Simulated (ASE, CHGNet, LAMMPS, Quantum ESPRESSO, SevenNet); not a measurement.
## Lattice parameter a of rock-salt NiO: levels of theory against measurement

Reference value: 4.170 Å (measured, 5 K, zero-point motion not removed, pseudo-cubic cell; as tabulated in Yang et al. (2022), arXiv:2205.02972).

```
level (code)                    value (Å)  difference (%)
------------------------------  ---------  --------------
CTIP NiO.ctip (LAMMPS)              4.118           -1.25
EMT (set for H, C, N, O) (ASE)      4.320           +3.60
CHGNet 0.3.0                        4.225           +1.32
SevenNet-l3i5                       4.223           +1.27
PBE (Quantum ESPRESSO)              4.188           +0.43
```

Leaving aside EMT (set for H, C, N, O) (doubt noted below): Closest of the ranked levels: PBE (+0.43 %). Once the reference is moved by up to 0.33 % (a margin picked here for doubts on the reference and the settings, and for temperature and zero-point motion) and values within 0.10 % count as equal, the farthest can be CHGNet 0.3.0 (+1.32 %), SevenNet-l3i5 (+1.27 %) or CTIP NiO.ctip (-1.25 %). Within 2 %: CTIP NiO.ctip, CHGNet 0.3.0, SevenNet-l3i5, PBE.

The reference isn't brought to a static lattice, while the calculations are for one, so the differences are not the levels' errors alone. A static lattice is as a rule a little smaller than the measured one. Spin-polarised runs: PBE (opposed moments). EMT (set for H, C, N, O): the source marks these parameters as not for serious use.

Empirical potentials (CTIP NiO.ctip, EMT (set for H, C, N, O)) are fitted to chosen data: where that held the value shown, agreement is built in, and what lay outside the fit can be far off. Machine-learned potentials (CHGNet 0.3.0, SevenNet-l3i5) are trained on DFT data: a solid inside that data is no test of them.

Differences are worked out from the printed values.
